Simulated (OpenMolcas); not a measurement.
# One shape, several levels: H2O (water)

Aim: a comparison of 6 runs (HF/3-21G, B2PLYP/3-21G, B3LYP/3-21G, M06-2X/3-21G, ACPF/3-21G, CISD/3-21G) of H2O (water). 

The results are computed with OpenMolcas 26.06.

**Experimental background.**

The water molecule has been measured as vapour, isolated in solid neon, and enclosed singly in $\mathrm{C_{60}}$, where the cage alters its properties.

Infrared absorption of solid $\mathrm{H_2O@C_{60}}$ at 5 K puts the bending fundamental $\nu_2$ at $1569.2\ \mathrm{cm^{-1}}$ for ortho and $1571.0\ \mathrm{cm^{-1}}$ for para water, and the symmetric stretch $\nu_1$ at $3573.2$ and $3573.7\ \mathrm{cm^{-1}}$ respectively [2]. The antisymmetric stretch $\nu_3$, an average of two rovibrational lines, is $3659.6\ \mathrm{cm^{-1}}$ [2]. Combination bands lie at $5205.2$ ($\nu_2+\nu_3$), $6716.6$ ($2\nu_2+\nu_3$, 10 K) and $7065.8\ \mathrm{cm^{-1}}$ ($\nu_1+\nu_3$) [2]. The overtones $2\nu_2$, $3105.5\ \mathrm{cm^{-1}}$ at 10 K, and $2\nu_1$, $7027.0\ \mathrm{cm^{-1}}$, are estimates from para lines less their rotational energy [2]. Relative to free water, the cage lowers the bend and its overtone by 1.6% and the other frequencies by about 2.4% [2]. In solid neon at 6.5 K, a water band in the bending region appears at $1595.9\ \mathrm{cm^{-1}}$ [3]. Anharmonicity places the fundamentals of free water below its harmonic wavenumbers, by roughly $180\ \mathrm{cm^{-1}}$ for the stretches and $50\ \mathrm{cm^{-1}}$ for the bend, and the cage shift is additional.

The caged molecule also absorbs at $110\ \mathrm{cm^{-1}}$ through quantised motion of its centre of mass [2]. Fitted ground-state rotational constants, which absorb translation–rotation coupling, are $A=24.15\pm0.17$, $B=15.3\pm0.8$ and $C=8.48\pm0.07\ \mathrm{cm^{-1}}$ [2]. The dipole moment is $0.50\pm0.05$ D from infrared intensities, against $0.51\pm0.05$ D from earlier dielectric measurements [2]. Both are about a quarter of the free-molecule value, a reduction ascribed to the opposing dipole induced in the cage [2].

For $\mathrm{H_2{}^{17}O}$ vapour at 0.1–0.3 Pa, Lamb-dip spectroscopy gives $216698971.73\pm0.02$ MHz for the $1_{11}\leftarrow0_{00}$ line of the $(200)\leftarrow(000)$ overtone, with hyperfine structure removed [4]. This is a single rovibrational line, not the band origin. The $^{17}\mathrm{O}$ quadrupole coupling constants in the excited (200) state are $\chi_{aa}=-8.86\pm0.09$ and $\chi_{bb}=-1.86\pm0.14$ MHz, with $3\sigma$ uncertainties [4].

Electron impact gives an appearance energy of $12.6\pm0.5$ eV for $\mathrm{H_2O^+}$, measured on residual water from a copper carboxylate sample [5]. Emission from excited $\mathrm{H_2O^+}$ in high bending levels begins at $15.8\pm0.3$ eV, compared with an earlier $15.0\pm0.5$ eV [1]; these are not lowest ionisation energies.

Dissociation to $\mathrm{OH}(A\,^2\Sigma^+)$ has an emission threshold of $9.4\pm0.3$ eV, just above the thermochemical minimum, while an earlier measurement gave $9.0\pm0.3$ eV [1]. The two agree within their uncertainties. Balmer-$\alpha$ emission from the hydrogen fragment starts at $17.74\pm0.3$ eV, and emission from $\mathrm{OH^+}(A\,^3\Pi)$ at about $23.0\pm0.3$ eV [1]. The latter exceeds its thermochemical minimum by more than 1 eV, so it is better read as an onset of detectable emission than as a reaction energy.

Sources

[1] "Diagnostics of collisions between electrons and water molecules in near-ultraviolet and visible wavelengths" (2019, arXiv:1909.08878)
[2] "Infrared spectroscopy of endohedral water in C$_{60}$" (2021, arXiv:2102.06389)
[3] "Separate silicate and carbonaceous solids formed from mixed atomic and molecular species diffusing in neon ice" (2020, arXiv:2002.10728)
[4] "Hyperfine-Resolved Near-Infrared Spectra of H217O" (2021, doi:10.1021/acs.jpca.1c05681)
[5] "Electron interaction with copper(II) carboxylate compounds" (2018, doi:10.3762/bjnano.9.38)

The runs below aren't set against these values.

## (1) Starting point

H2O has 3 atoms, charge 0, and is taken as a singlet. As SMILES, `O`. The shape is that of a PBE0-D4/def2-TZVP optimisation.

Bond lengths: O1–H2 0.960 Å, O1–H3 0.960 Å. Angles: H2–O1–H3 105.1°.

## (2) A single-point energy at HF/3-21G (run 1)

Input file test.inp:

```
&GATEWAY
BasLib
$CurrDir
Coord
3
angstrom
O       -0.302700       0.200200      -0.140600
H        0.466500       0.548400       0.315300
H       -0.163800      -0.748600      -0.174700
Basis
3-21G
Group
NoSym
&SEWARD
&SCF
Thresholds
1e-10 1e-07 1e-07 1e-05
PrOrbitals
1 1
```

The basis set 3-21G is read from a file made from the Basis Set Exchange's data (not shown).

Command:

```bash
$ export MOLCAS_MEM=1860
$ pymolcas test.inp > test.log
```

Output:

```text
--- Start Module: gateway ---
[...]
--- Stop Module: gateway /rc=_RC_ALL_IS_WELL_ ---
--- Start Module: seward ---
[...]
      Basis functions           13
--- Stop Module: seward /rc=_RC_ALL_IS_WELL_ ---
--- Start Module: scf ---
[...]
       Convergence after  11 Iterations
[...]
::    Total SCF energy                                -75.5855956010
[...]
      Total spin, S                                     0.0000000000
[...]
      Total electronic charge=   10.000000
      Total            charge=   -0.000000
[...]
      Dipole Moment (debye):
      Origin of the operator (angstrom)=   -0.2519    0.1666   -0.1170
                   X=  1.8877E+00               Y= -1.2486E+00               Z=  8.7682E-01           Total=  2.4272E+00
      Quadrupole Moment (debye*angstrom):
[...]
--- Stop Module: scf /rc=_RC_ALL_IS_WELL_ ---
[...]
```

Wall time 1.8 s (1 thread of Arm Neoverse V1, shared host); peak memory 0.37 GiB.

## (3) The energy at B2PLYP/3-21G (run 2)

Input file test.input:

```
* H2O Kohn-Sham DFT
&GATEWAY
BasLib=$CurrDir
Coord
3
angstrom
O       -0.302700       0.200200      -0.140600
H        0.466500       0.548400       0.315300
H       -0.163800      -0.748600      -0.174700
Basis=3-21G
Group=NoSym
&SEWARD
GridInput
Grid=UltraFine
End of Grid
&SCF
KSDFT=B2PLYP_SCF
Thresholds=1e-10 1e-07 1e-07 1e-05
PrOrbitals=1 1
&MBPT2
Frozen=1
```

The basis set 3-21G is read from a file made from the Basis Set Exchange's data (not shown).

Command:

```bash
$ export MOLCAS_MEM=1860
$ pymolcas test.input > test.log
```

Output:

```text
--- Start Module: gateway ---
[...]
--- Stop Module: gateway /rc=_RC_ALL_IS_WELL_ ---
[...]
      Basis functions           13
[...]
--- Start Module: scf ---
[...]
       Convergence after   8 Iterations
[...]
::    Total KS-DFT energy                             -75.8422671414
[...]
      Total spin, S                                     0.0000000000
[...]
      Total electronic charge=   10.000000
      Total            charge=   -0.000000
[...]
      Dipole Moment (debye):
      Origin of the operator (angstrom)=   -0.2519    0.1666   -0.1170
                   X=  1.8079E+00               Y= -1.1958E+00               Z=  8.3975E-01           Total=  2.3246E+00
      Quadrupole Moment (debye*angstrom):
[...]
--- Stop Module: scf /rc=_RC_ALL_IS_WELL_ ---
[...]
--- Start Module: mbpt2 ---
[...]
 ###    WARNING: MP2 implementation intended for RHF references only         ###
 ###############################################################################
MBPT2 WARNING: Reference function according to RunFile:KS-DFT
I'll assume you know what you're doing and continue
WARNING!
Default frozen orbitals as non valence orbitals is overwritten by user input.
Default values:   1
[...]
       Reference weight ( Cref**2 )         =        0.95663
::    Total MBPT2 energy                              -75.9880004736
[...]
      Total MBPT2 calculations                           0.03      0.04
--- Stop Module: mbpt2 /rc=_RC_ALL_IS_WELL_ ---
[...]
```

Run time: 3.3 s. Hardware: 1 thread of Arm Neoverse V1, shared host; peak memory 0.37 GiB.

Runs 3 to 5 aren't shown in full; the table further down has their settings and results.

## (4) The energy at CISD/3-21G (run 6)

Input file test.inp:

```
* H2O CISD

&gateway
  baslib=$CurrDir
  coord
  3
  angstrom
  O       -0.302700       0.200200      -0.140600
  H        0.466500       0.548400       0.315300
  H       -0.163800      -0.748600      -0.174700
  basis=3-21G
  group=NoSym

&seward

&scf
  thresholds=1e-10 1e-07 1e-07 1e-05
  prorbitals=1 1

&motra
  frozen=1

&guga
  electrons=8
  spin=1
  inactive=4
  active=0
  ciall=1

&cpf
  sdci
```

The basis set 3-21G is read from a file made from the Basis Set Exchange's data (not shown).

Command:

```bash
$ export MOLCAS_MEM=1860
$ pymolcas test.inp > test.log
```

Output:

```text
--- Start Module: gateway ---
[...]
--- Stop Module: gateway /rc=_RC_ALL_IS_WELL_ ---
[...]
      Basis functions           13
[...]
       Convergence after  11 Iterations
[...]
::    Total SCF energy                                -75.5855956010
[...]
      Total spin, S                                     0.0000000000
[...]
      *** WARNING: Default frozen orbitals is overwritten by user input.
      *** Default values:   1
[...]
--- Start Module: guga ---
[...]
--- Stop Module: guga /rc=_RC_ALL_IS_WELL_ ---
--- Start Module: cpf ---
[...]
      Active orbitals                            0       0
[...]
      Spin quantum number                      0.0
[...]
     FINAL CI ENERGY           -75.70973103
     FINAL CORRELATION ENERGY   -0.12413543  REFERENCE ENERGY     -75.58559560
[...]
     REL. CI ENERGY            -75.70973103
[...]
      Total electronic charge=   10.000000
      Total            charge=    0.000000
[...]
      Dipole Moment (debye):
      Origin of the operator (angstrom)=   -0.2519    0.1666   -0.1170
                   X=  1.8052E+00               Y= -1.1940E+00               Z=  8.3847E-01           Total=  2.3210E+00
      Quadrupole Moment (debye*angstrom):
[...]
--- Stop Module: cpf /rc=_RC_ALL_IS_WELL_ ---
[...]
```

It took 2 s on 1 thread of Arm Neoverse V1, shared host; peak memory 0.37 GiB.

## (5) The series

| run | level | frozen core orbitals | integration grid | energy (Eh) | dipole moment (D) of the reference | HOMO energy (eV) | LUMO energy (eV) | wall time |
| --- | --- | --- | --- | --- | --- | --- | --- | --- |
| 1 | HF/3-21G | – | – | -75.585596 | 2.43 | -13.04 | 7.16 | 1.8 s |
| 2 | B2PLYP/3-21G | 1 | UltraFine | -75.881615 | 2.32 | -9.54 | 4.51 | 3.3 s |
| 3 | B3LYP/3-21G | – | UltraFine | -75.971785 | 2.25 | -7.02 | 2.73 | 3.3 s |
| 4 | M06-2X/3-21G | – | UltraFine | -75.936960 | 2.34 | -9.53 | 4.28 | 3.9 s |
| 5 | ACPF/3-21G | 1 | – | -75.713085 | 2.43 | -13.04 | 7.16 | 2 s |
| 6 | CISD/3-21G | 1 | – | -75.709731 | 2.43 | -13.04 | 7.16 | 2 s |

## (6) Outcome

| quantity | value |
| --- | --- |
| run 6: total energy | -75.70973 Eh |
| run 6: dipole moment (mean-field density) | 2.43 D |
| run 6: HOMO energy (Hartree–Fock orbitals) | -13.04 eV |
| run 6: LUMO energy (Hartree–Fock orbitals) | 7.16 eV |
| run 6: HOMO–LUMO gap (Hartree–Fock orbitals) | 20.20 eV |
| run 6: correlation energy (1 core orbital frozen) | -124.1 mEh |

Below the HF energy at the same shape and in the same basis (3-21G): ACPF -127.5 mEh; CISD -124.1 mEh. Over runs 1, 2, 3, 4 the dipole moment (its size) runs from 2.25 D (B3LYP/3-21G) to 2.43 D (HF/3-21G). Over runs 1, 2, 3, 4 the HOMO–LUMO gap runs from 9.74 eV (B3LYP/3-21G) to 20.20 eV (HF/3-21G). Exact exchange widens orbital gaps. For B2PLYP the log adds the whole second-order term; the table takes 0.27 of it, as the functional is defined. Totals of different functionals can't be ranked against each other. All runs together took 16 s, the longest 3.9 s.
